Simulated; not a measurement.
# AlO+ (triplet): PBE, BLYP, r2SCAN, B97M-V, PBE0, B3LYP, wB97M-V, B2PLYP over vertical gaps between states, def2-QZVPP

How well do these functionals follow the top wave-function level for AlO+ (triplet) over vertical gaps between states?

Computed with an electronic-structure code, Gaussian basis. Level: def2-QZVPP, all electrons in the functionals, frozen cores in the correlation of double hybrids and RPA.

Plan: PBE, BLYP, r2SCAN, B97M-V, PBE0, B3LYP, wB97M-V, B2PLYP, at charge 1, triplet; charge 1, singlet; charge 1, quintet.

2 further runs of the same task are left out: 2 set aside as unsound or not needed.

## (1) The geometry

The geometry is a PBE0/def2-TZVP stationary point (not a proven minimum).

2 atoms, charge 1, spin multiplicity 3.

Atoms are counted from 1 here; the program's logs count them from 0.

Bond lengths: Al1–O2 1.733 Å.

No dispersion term is added; B97M-V, wB97M-V hold VV10 nonlocal correlation. B3LYP takes the VWN-RPA correlation.

The geometry shown and the zero of energy belong to the point charge 1, triplet. The yardstick, UCCSD(T), and other wave-function levels (R restricted, U unrestricted, valence and pair active spaces) come from earlier runs.

## (2) PBE, charge 1, triplet

File in.yaml:

```yaml
crystal:
  periodic: [false, false, false]
  atoms:
    - {symbol: Al, position_ang: [0.000000, 0.000000, 0.000000]}
    - {symbol: O, position_ang: [0.000000, 0.000000, 1.732900]}
basis:
  gaussian: {orbitals: "def2-QZVPP.json"}
total_charge: 1
magnetization: {spin_polarized: true, initial_magnetization: 2}
hamiltonian: {xc: {name: PBE}}
output: {orbitals: {seedname: orbitals}}
```

Command:

```sh
$ dft run in.yaml --threads 1 --pin off --events-out ev --progress --plain --max-ram 2393MiB
```

The log of the run:

```text
Functional definition: PBE
  name "PBE"
  cite "Perdew, Burke & Ernzerhof, Phys. Rev. Lett. 77, 3865 (1996) doi:10.1103/PhysRevLett.77.3865"
  parent pbe
  parameter kappa = 0.804
  parameter beta = 0.06672455060314922
  exchange = pbe_x(kappa = kappa, mu = beta*pi^2/3)
  correlation = pbe_c(beta = beta)
524 factors; their error is unknown
mean field evaluation 1: about -8610.9159 eV, gradient 7.0e1 eV
mean field evaluation 2: about -8433.9116 eV, gradient 1.3e2 eV
mean field evaluation 4: about -8628.3098 eV, gradient 6.7e0 eV
mean field evaluation 8: about -8628.4464 eV, gradient 4.4e-2 eV
mean field evaluation 16: about -8628.1619 eV, gradient 9.5e0 eV
mean field -8628.44130822 eV, -317.0893695097 hartree, gradient 3.6e-5 eV, S^2 2.003981; 3 other end points of the search recorded, 0 dependent functions left out
reference -8628.44134407 eV, -317.0893708271 hartree; 11, 9 occupied and 116, 118 virtual orbitals, 524 factors
Total energy: -8628.44134407 eV, -317.0893708271 hartree
```

It took 2.9 s on 1 thread of Arm Neoverse V1, shared host.

From the report: ⟨S²⟩ of the determinant 2.004 (pure triplet: 2.00).

## (3) PBE, charge 1, singlet

in.yaml: that of step 2 with these lines changed.

```diff
@@ -8,3 +8,3 @@
 total_charge: 1
-magnetization: {spin_polarized: true, initial_magnetization: 2}
+magnetization: {spin_polarized: true, initial_magnetization: 0}
 hamiltonian: {xc: {name: PBE}}
```

Same command.

The log of the run, cut to the lines that bear on the results:

```text
Functional definition: PBE
  name "PBE"
  cite "Perdew, Burke & Ernzerhof, Phys. Rev. Lett. 77, 3865 (1996) doi:10.1103/PhysRevLett.77.3865"
  parent pbe
[...]
524 factors; their error is unknown
[...]
mean field -8628.36615941 eV, -317.0866078417 hartree, gradient 8.2e-6 eV, S^2 0.733920; 18 other end points of the search recorded, 0 dependent functions left out
reference -8628.36619333 eV, -317.0866090883 hartree; 10, 10 occupied and 117, 117 virtual orbitals, 524 factors
Total energy: -8628.36619333 eV, -317.0866090883 hartree
```

It took 23 s on 1 thread of Arm Neoverse V1, shared host.

From the report: ⟨S²⟩ of the determinant 0.734 (pure singlet: 0.00). The determinant is far from a pure spin state, so its energy mixes those of several spin states (harmless only where they are near-degenerate, as at dissociation).

From charge 1, triplet: +7.3 kJ/mol.

## (4) PBE, charge 1, quintet

in.yaml: that of step 3 with these lines changed.

```diff
@@ -8,3 +8,3 @@
 total_charge: 1
-magnetization: {spin_polarized: true, initial_magnetization: 0}
+magnetization: {spin_polarized: true, initial_magnetization: 4}
 hamiltonian: {xc: {name: PBE}}
```

Same command.

The log of the run:

```text
Functional definition: PBE
  name "PBE"
  cite "Perdew, Burke & Ernzerhof, Phys. Rev. Lett. 77, 3865 (1996) doi:10.1103/PhysRevLett.77.3865"
  parent pbe
  parameter kappa = 0.804
  parameter beta = 0.06672455060314922
  exchange = pbe_x(kappa = kappa, mu = beta*pi^2/3)
  correlation = pbe_c(beta = beta)
524 factors; their error is unknown
mean field evaluation 1: about -8617.4125 eV, gradient 3.8e1 eV
mean field evaluation 2: about -8608.7612 eV, gradient 5.6e1 eV
mean field evaluation 4: about -8622.2458 eV, gradient 1.6e0 eV
mean field evaluation 8: about -8622.2454 eV, gradient 6.6e-3 eV
mean field evaluation 16: about -8620.6271 eV, gradient 1.1e1 eV
mean field evaluation 32: about -8622.2375 eV, gradient 1.5e0 eV
mean field -8622.24542287 eV, -316.8616749225 hartree, gradient 3.9e-5 eV, S^2 6.002793; 3 other end points of the search recorded, 0 dependent functions left out
reference -8622.24547064 eV, -316.8616766782 hartree; 12, 8 occupied and 115, 119 virtual orbitals, 524 factors
Total energy: -8622.24547064 eV, -316.8616766782 hartree
```

Wall time 3.1 s (1 thread of Arm Neoverse V1, shared host).

From the report: ⟨S²⟩ of the determinant 6.003 (pure quintet: 6.00).

From charge 1, triplet: +597.8 kJ/mol.

## (5) BLYP, charge 1, triplet

in.yaml: that of step 4 with these lines changed.

```diff
@@ -8,4 +8,3 @@
 total_charge: 1
-magnetization: {spin_polarized: true, initial_magnetization: 4}
-hamiltonian: {xc: {name: PBE}}
-output: {orbitals: {seedname: orbitals}}
+magnetization: {spin_polarized: true, initial_magnetization: 2}
+hamiltonian: {xc: {name: BLYP}}
```

Launched as before.

The log of the run:

```text
Functional definition: BLYP
  name "BLYP"
  cite "Becke, Phys. Rev. A 38, 3098 (1988) doi:10.1103/PhysRevA.38.3098"
  cite "Lee, Yang & Parr, Phys. Rev. B 37, 785 (1988) doi:10.1103/PhysRevB.37.785"
  parameter beta = 0.0042
  parameter a = 0.04918
  parameter b = 0.132
  parameter c = 0.2533
  parameter d = 0.349
  exchange = b88_x(beta = beta)
  correlation = lyp_c(a = a, b = b, c = c, d = d)
524 factors; their error is unknown
mean field evaluation 1: about -8616.3110 eV, gradient 7.1e1 eV
mean field evaluation 2: about -8433.8489 eV, gradient 1.3e2 eV
mean field evaluation 4: about -8634.1728 eV, gradient 9.4e0 eV
mean field evaluation 8: about -8634.5126 eV, gradient 1.0e-1 eV
mean field evaluation 16: about -8634.5127 eV, gradient 8.5e-6 eV
mean field evaluation 32: about -8631.8138 eV, gradient 3.0e0 eV
mean field -8634.51265047 eV, -317.3124872217 hartree, gradient 8.5e-6 eV, S^2 2.004337; 6 other end points of the search recorded, 0 dependent functions left out
reference -8634.51289733 eV, -317.3124962940 hartree; 11, 9 occupied and 116, 118 virtual orbitals, 524 factors
Total energy: -8634.51289733 eV, -317.3124962940 hartree
```

Wall time 6 s (1 thread of Arm Neoverse V1, shared host).

From the report: ⟨S²⟩ of the determinant 2.004 (pure triplet: 2.00).

## (6) BLYP, charge 1, singlet

in.yaml: that of step 5 with these lines changed.

```diff
@@ -8,3 +8,3 @@
 total_charge: 1
-magnetization: {spin_polarized: true, initial_magnetization: 2}
+magnetization: {spin_polarized: true, initial_magnetization: 0}
 hamiltonian: {xc: {name: BLYP}}
```

Same command.

The log of the run, cut to the lines that bear on the results:

```text
Functional definition: BLYP
  name "BLYP"
  cite "Becke, Phys. Rev. A 38, 3098 (1988) doi:10.1103/PhysRevA.38.3098"
  cite "Lee, Yang & Parr, Phys. Rev. B 37, 785 (1988) doi:10.1103/PhysRevB.37.785"
[...]
524 factors; their error is unknown
[...]
mean field -8634.47609209 eV, -317.3111437261 hartree, gradient 6.0e-6 eV, S^2 0.654868; 18 other end points of the search recorded, 0 dependent functions left out
reference -8634.47633672 eV, -317.3111527162 hartree; 10, 10 occupied and 117, 117 virtual orbitals, 524 factors
Total energy: -8634.47633672 eV, -317.3111527162 hartree
```

Wall time 25 s (1 thread of Arm Neoverse V1, shared host).

From the report: ⟨S²⟩ of the determinant 0.655 (pure singlet: 0.00). The determinant is far from a pure spin state, so its energy mixes those of several spin states (harmless only where they are near-degenerate, as at dissociation).

From charge 1, triplet: +3.5 kJ/mol.

## (7) BLYP, charge 1, quintet

in.yaml: that of step 6 with these lines changed.

```diff
@@ -8,3 +8,3 @@
 total_charge: 1
-magnetization: {spin_polarized: true, initial_magnetization: 0}
+magnetization: {spin_polarized: true, initial_magnetization: 4}
 hamiltonian: {xc: {name: BLYP}}
```

Launched as before.

The log of the run:

```text
Functional definition: BLYP
  name "BLYP"
  cite "Becke, Phys. Rev. A 38, 3098 (1988) doi:10.1103/PhysRevA.38.3098"
  cite "Lee, Yang & Parr, Phys. Rev. B 37, 785 (1988) doi:10.1103/PhysRevB.37.785"
  parameter beta = 0.0042
  parameter a = 0.04918
  parameter b = 0.132
  parameter c = 0.2533
  parameter d = 0.349
  exchange = b88_x(beta = beta)
  correlation = lyp_c(a = a, b = b, c = c, d = d)
524 factors; their error is unknown
mean field evaluation 1: about -8623.0390 eV, gradient 3.9e1 eV
mean field evaluation 2: about -8612.0239 eV, gradient 6.0e1 eV
mean field evaluation 4: about -8628.0934 eV, gradient 1.8e0 eV
mean field evaluation 8: about -8628.0952 eV, gradient 9.0e-3 eV
mean field evaluation 16: about -8626.5226 eV, gradient 1.1e1 eV
mean field evaluation 32: about -8628.0878 eV, gradient 1.4e0 eV
mean field -8628.09519061 eV, -317.0766499219 hartree, gradient 5.4e-5 eV, S^2 6.002898; 3 other end points of the search recorded, 0 dependent functions left out
reference -8628.09545417 eV, -317.0766596077 hartree; 12, 8 occupied and 115, 119 virtual orbitals, 524 factors
Total energy: -8628.09545417 eV, -317.0766596077 hartree
```

It took 3.4 s on 1 thread of Arm Neoverse V1, shared host.

From the report: ⟨S²⟩ of the determinant 6.003 (pure quintet: 6.00).

From charge 1, triplet: +619.2 kJ/mol.

## (8) r2SCAN, charge 1, triplet

in.yaml: that of step 7 with these lines changed.

```diff
@@ -8,3 +8,3 @@
 total_charge: 1
-magnetization: {spin_polarized: true, initial_magnetization: 4}
-hamiltonian: {xc: {name: BLYP}}
+magnetization: {spin_polarized: true, initial_magnetization: 2}
+hamiltonian: {xc: {name: r2SCAN}}
```

The command is unchanged.

The log of the run:

```text
Functional definition: r2SCAN
  name "r2SCAN"
  cite "Furness, Kaplan, Ning, Perdew & Sun, J. Phys. Chem. Lett. 11, 8208 (2020) doi:10.1021/acs.jpclett.0c02405"
  cite "Furness, Kaplan, Ning, Perdew & Sun, J. Phys. Chem. Lett. 11, 9248 (2020) doi:10.1021/acs.jpclett.0c03077"
  parent r2scan
  parameter k0 = 0.174
  parameter k1 = 0.065
  parameter a1 = 4.9479
  exchange = r2scan_x(k0 = k0, k1 = k1, a1 = a1)
  correlation = r2scan_c
524 factors; their error is unknown
mean field evaluation 1: about -8617.4727 eV, gradient 6.4e1 eV
mean field evaluation 2: about -8452.3567 eV, gradient 1.3e2 eV
mean field evaluation 4: about -8632.4633 eV, gradient 5.0e0 eV
mean field evaluation 8: about -8632.5625 eV, gradient 4.6e-2 eV
mean field evaluation 16: about -8632.5588 eV, gradient 4.9e-5 eV
mean field -8632.55877447 eV, -317.2406836033 hartree, gradient 4.9e-5 eV, S^2 2.007815; 0 other end points of the search recorded, 0 dependent functions left out
reference -8632.55878635 eV, -317.2406840398 hartree; 11, 9 occupied and 116, 118 virtual orbitals, 524 factors
Total energy: -8632.55878635 eV, -317.2406840398 hartree
```

Run time: 4.3 s. Hardware: 1 thread of Arm Neoverse V1, shared host.

From the report: ⟨S²⟩ of the determinant 2.008 (pure triplet: 2.00).

## (9) r2SCAN, charge 1, singlet

in.yaml: that of step 8 with these lines changed.

```diff
@@ -8,3 +8,3 @@
 total_charge: 1
-magnetization: {spin_polarized: true, initial_magnetization: 2}
+magnetization: {spin_polarized: true, initial_magnetization: 0}
 hamiltonian: {xc: {name: r2SCAN}}
```

Launched as before.

The log of the run, cut to the lines that bear on the results:

```text
Functional definition: r2SCAN
  name "r2SCAN"
  cite "Furness, Kaplan, Ning, Perdew & Sun, J. Phys. Chem. Lett. 11, 8208 (2020) doi:10.1021/acs.jpclett.0c02405"
  cite "Furness, Kaplan, Ning, Perdew & Sun, J. Phys. Chem. Lett. 11, 9248 (2020) doi:10.1021/acs.jpclett.0c03077"
  parent r2scan
[...]
524 factors; their error is unknown
[...]
mean field -8632.44895770 eV, -317.2366479113 hartree, gradient 1.9e-6 eV, S^2 1.008168; 17 other end points of the search recorded, 0 dependent functions left out
reference -8632.44896968 eV, -317.2366483518 hartree; 10, 10 occupied and 117, 117 virtual orbitals, 524 factors
Total energy: -8632.44896968 eV, -317.2366483518 hartree
```

Wall time 43 s (1 thread of Arm Neoverse V1, shared host).

From the report: ⟨S²⟩ of the determinant 1.008 (pure singlet: 0.00). The determinant is far from a pure spin state, so its energy mixes those of several spin states (harmless only where they are near-degenerate, as at dissociation).

From charge 1, triplet: +10.6 kJ/mol.

## (10) r2SCAN, charge 1, quintet

in.yaml: that of step 9 with these lines changed.

```diff
@@ -8,3 +8,3 @@
 total_charge: 1
-magnetization: {spin_polarized: true, initial_magnetization: 0}
+magnetization: {spin_polarized: true, initial_magnetization: 4}
 hamiltonian: {xc: {name: r2SCAN}}
```

The command is unchanged.

The log of the run:

```text
Functional definition: r2SCAN
  name "r2SCAN"
  cite "Furness, Kaplan, Ning, Perdew & Sun, J. Phys. Chem. Lett. 11, 8208 (2020) doi:10.1021/acs.jpclett.0c02405"
  cite "Furness, Kaplan, Ning, Perdew & Sun, J. Phys. Chem. Lett. 11, 9248 (2020) doi:10.1021/acs.jpclett.0c03077"
  parent r2scan
  parameter k0 = 0.174
  parameter k1 = 0.065
  parameter a1 = 4.9479
  exchange = r2scan_x(k0 = k0, k1 = k1, a1 = a1)
  correlation = r2scan_c
524 factors; their error is unknown
mean field evaluation 1: about -8622.8069 eV, gradient 3.4e1 eV
mean field evaluation 2: about -8621.0898 eV, gradient 3.8e1 eV
mean field evaluation 4: about -8626.6944 eV, gradient 8.8e-1 eV
mean field evaluation 8: about -8626.6935 eV, gradient 1.5e-2 eV
mean field evaluation 16: about -8626.6901 eV, gradient 6.0e-2 eV
mean field evaluation 32: about -8626.6935 eV, gradient 5.1e-5 eV
mean field -8626.69350741 eV, -317.0251390145 hartree, gradient 5.1e-5 eV, S^2 6.005402; 3 other end points of the search recorded, 0 dependent functions left out
reference -8626.69352494 eV, -317.0251396588 hartree; 12, 8 occupied and 115, 119 virtual orbitals, 524 factors
Total energy: -8626.69352494 eV, -317.0251396588 hartree
```

It took 7 s on 1 thread of Arm Neoverse V1, shared host.

From the report: ⟨S²⟩ of the determinant 6.005 (pure quintet: 6.00).

From charge 1, triplet: +565.9 kJ/mol.

## (11) B97M-V, charge 1, triplet

in.yaml: that of step 10 with these lines changed.

```diff
@@ -8,3 +8,3 @@
 total_charge: 1
-magnetization: {spin_polarized: true, initial_magnetization: 4}
-hamiltonian: {xc: {name: r2SCAN}}
+magnetization: {spin_polarized: true, initial_magnetization: 2}
+hamiltonian: {xc: {name: B97M-V}}
```

The command is unchanged.

The log of the run, cut to the lines that bear on the results:

```text
Functional definition: B97M-V
  name "B97M-V"
  cite "Mardirossian & Head-Gordon, J. Chem. Phys. 142, 074111 (2015) doi:10.1063/1.4907719"
  cite "Becke, J. Chem. Phys. 107, 8554 (1997) doi:10.1063/1.475007"
  cite "Vydrov & Van Voorhis, J. Chem. Phys. 133, 244103 (2010) doi:10.1063/1.3521275"
  # Of w^i u^j: cxij and so on, Table III.
[...]
  gx(w, u) = cx00 + cx01*u + cx02*u^2 + (cx10 + cx11*u)*w
  gss(w, u) = css00 + css02*u^2 + css10*w + (css32*w^3 + css42*w^4)*u^2
  gos(w, u) = cos00 + cos01*u + cos03*u^3 + cos10*w + cos32*w^3*u^2
[...]
      + integral(e_c_pw_mod_opposite_spin*gos(b97_w_opposite, b97_u_opposite)) + vv10(b, c)
524 factors; their error is unknown
[...]
mean field -8632.01354963 eV, -317.2206469601 hartree, gradient 1.8e-5 eV, S^2 2.006747; 0 other end points of the search recorded, 0 dependent functions left out
reference -8632.01360225 eV, -317.2206488938 hartree; 11, 9 occupied and 116, 118 virtual orbitals, 524 factors
Total energy: -8632.01360225 eV, -317.2206488938 hartree
```

Run time: 7.5 s. Hardware: 1 thread of Arm Neoverse V1, shared host.

From the report: ⟨S²⟩ of the determinant 2.007 (pure triplet: 2.00).

## (12) B97M-V, charge 1, singlet

in.yaml: that of step 11 with these lines changed.

```diff
@@ -8,3 +8,3 @@
 total_charge: 1
-magnetization: {spin_polarized: true, initial_magnetization: 2}
+magnetization: {spin_polarized: true, initial_magnetization: 0}
 hamiltonian: {xc: {name: B97M-V}}
```

The command is unchanged.

The log of the run, cut to the lines that bear on the results:

```text
Functional definition: B97M-V
  name "B97M-V"
  cite "Mardirossian & Head-Gordon, J. Chem. Phys. 142, 074111 (2015) doi:10.1063/1.4907719"
  cite "Becke, J. Chem. Phys. 107, 8554 (1997) doi:10.1063/1.475007"
  cite "Vydrov & Van Voorhis, J. Chem. Phys. 133, 244103 (2010) doi:10.1063/1.3521275"
  # Of w^i u^j: cxij and so on, Table III.
[...]
  gx(w, u) = cx00 + cx01*u + cx02*u^2 + (cx10 + cx11*u)*w
  gss(w, u) = css00 + css02*u^2 + css10*w + (css32*w^3 + css42*w^4)*u^2
  gos(w, u) = cos00 + cos01*u + cos03*u^3 + cos10*w + cos32*w^3*u^2
[...]
      + integral(e_c_pw_mod_opposite_spin*gos(b97_w_opposite, b97_u_opposite)) + vv10(b, c)
524 factors; their error is unknown
[...]
mean field -8631.82978510 eV, -317.2138937379 hartree, gradient 1.6e-6 eV, S^2 1.005775; 16 other end points of the search recorded, 0 dependent functions left out
reference -8631.82983834 eV, -317.2138956948 hartree; 10, 10 occupied and 117, 117 virtual orbitals, 524 factors
Total energy: -8631.82983834 eV, -317.2138956948 hartree
```

Run time: 64 s. Hardware: 1 thread of Arm Neoverse V1, shared host; peak memory 0.29 GiB.

From the report: ⟨S²⟩ of the determinant 1.006 (pure singlet: 0.00). The determinant is far from a pure spin state, so its energy mixes those of several spin states (harmless only where they are near-degenerate, as at dissociation).

From charge 1, triplet: +17.7 kJ/mol.

## (13) B97M-V, charge 1, quintet

in.yaml: that of step 12 with these lines changed.

```diff
@@ -8,3 +8,3 @@
 total_charge: 1
-magnetization: {spin_polarized: true, initial_magnetization: 0}
+magnetization: {spin_polarized: true, initial_magnetization: 4}
 hamiltonian: {xc: {name: B97M-V}}
```

Launched as before.

The log of the run, cut to the lines that bear on the results:

```text
Functional definition: B97M-V
  name "B97M-V"
  cite "Mardirossian & Head-Gordon, J. Chem. Phys. 142, 074111 (2015) doi:10.1063/1.4907719"
  cite "Becke, J. Chem. Phys. 107, 8554 (1997) doi:10.1063/1.475007"
  cite "Vydrov & Van Voorhis, J. Chem. Phys. 133, 244103 (2010) doi:10.1063/1.3521275"
  # Of w^i u^j: cxij and so on, Table III.
[...]
  gx(w, u) = cx00 + cx01*u + cx02*u^2 + (cx10 + cx11*u)*w
  gss(w, u) = css00 + css02*u^2 + css10*w + (css32*w^3 + css42*w^4)*u^2
  gos(w, u) = cos00 + cos01*u + cos03*u^3 + cos10*w + cos32*w^3*u^2
[...]
      + integral(e_c_pw_mod_opposite_spin*gos(b97_w_opposite, b97_u_opposite)) + vv10(b, c)
524 factors; their error is unknown
[...]
mean field -8625.82494991 eV, -316.9932201150 hartree, gradient 1.8e-5 eV, S^2 6.005607; 4 other end points of the search recorded, 0 dependent functions left out
reference -8625.82501969 eV, -316.9932226794 hartree; 12, 8 occupied and 115, 119 virtual orbitals, 524 factors
Total energy: -8625.82501969 eV, -316.9932226794 hartree
```

It took 15 s on 1 thread of Arm Neoverse V1, shared host.

From the report: ⟨S²⟩ of the determinant 6.006 (pure quintet: 6.00).

From charge 1, triplet: +597.1 kJ/mol.

## (14) PBE0, charge 1, triplet

in.yaml: that of step 13 with these lines changed.

```diff
@@ -8,3 +8,4 @@
 total_charge: 1
-magnetization: {spin_polarized: true, initial_magnetization: 4}
-hamiltonian: {xc: {name: B97M-V}}
+magnetization: {spin_polarized: true, initial_magnetization: 2}
+hamiltonian: {xc: {name: PBE0}}
+output: {orbitals: {seedname: orbitals}}
```

Launched as before.

The log of the run:

```text
Functional definition: PBE0
  name "PBE0"
  cite "Adamo & Barone, J. Chem. Phys. 110, 6158 (1999) doi:10.1063/1.478522"
  cite "Perdew, Burke & Ernzerhof, Phys. Rev. Lett. 77, 3865 (1996) doi:10.1103/PhysRevLett.77.3865"
  parent pbe
  parameter a = 0.25
  parameter kappa = 0.804
  parameter beta = 0.06672455060314922
  exchange = (1 - a)*pbe_x(kappa = kappa, mu = beta*pi^2/3) + a*exact_x
  correlation = pbe_c(beta = beta)
579 factors; their error is unknown
mean field evaluation 1: about -8615.3031 eV, gradient 6.1e1 eV
mean field evaluation 2: about -8486.1633 eV, gradient 1.3e2 eV
mean field evaluation 4: about -8628.8868 eV, gradient 2.9e0 eV
mean field evaluation 8: about -8628.9353 eV, gradient 3.1e-2 eV
mean field evaluation 16: about -8628.9416 eV, gradient 1.2e-5 eV
mean field -8628.94160162 eV, -317.1077549530 hartree, gradient 1.2e-5 eV, S^2 2.007072; 0 other end points of the search recorded, 0 dependent functions left out
reference -8628.94162818 eV, -317.1077559288 hartree; 11, 9 occupied and 116, 118 virtual orbitals, 579 factors
Total energy: -8628.94162818 eV, -317.1077559288 hartree
```

It took 2.5 s on 1 thread of Arm Neoverse V1, shared host.

From the report: ⟨S²⟩ of the determinant 2.007 (pure triplet: 2.00).

## (15) PBE0, charge 1, singlet

in.yaml: that of step 14 with these lines changed.

```diff
@@ -8,3 +8,3 @@
 total_charge: 1
-magnetization: {spin_polarized: true, initial_magnetization: 2}
+magnetization: {spin_polarized: true, initial_magnetization: 0}
 hamiltonian: {xc: {name: PBE0}}
```

Launched as before.

The log of the run, cut to the lines that bear on the results:

```text
Functional definition: PBE0
  name "PBE0"
  cite "Adamo & Barone, J. Chem. Phys. 110, 6158 (1999) doi:10.1063/1.478522"
  cite "Perdew, Burke & Ernzerhof, Phys. Rev. Lett. 77, 3865 (1996) doi:10.1103/PhysRevLett.77.3865"
  parent pbe
[...]
579 factors; their error is unknown
[...]
mean field -8628.81710766 eV, -317.1031798843 hartree, gradient 2.3e-6 eV, S^2 1.005931; 6 other end points of the search recorded, 0 dependent functions left out
reference -8628.81713427 eV, -317.1031808623 hartree; 10, 10 occupied and 117, 117 virtual orbitals, 579 factors
Total energy: -8628.81713427 eV, -317.1031808623 hartree
```

Wall time 12 s (1 thread of Arm Neoverse V1, shared host); peak memory 0.26 GiB.

From the report: ⟨S²⟩ of the determinant 1.006 (pure singlet: 0.00). The determinant is far from a pure spin state, so its energy mixes those of several spin states (harmless only where they are near-degenerate, as at dissociation).

From charge 1, triplet: +12.0 kJ/mol.

(Continued in part 2 of 2.)
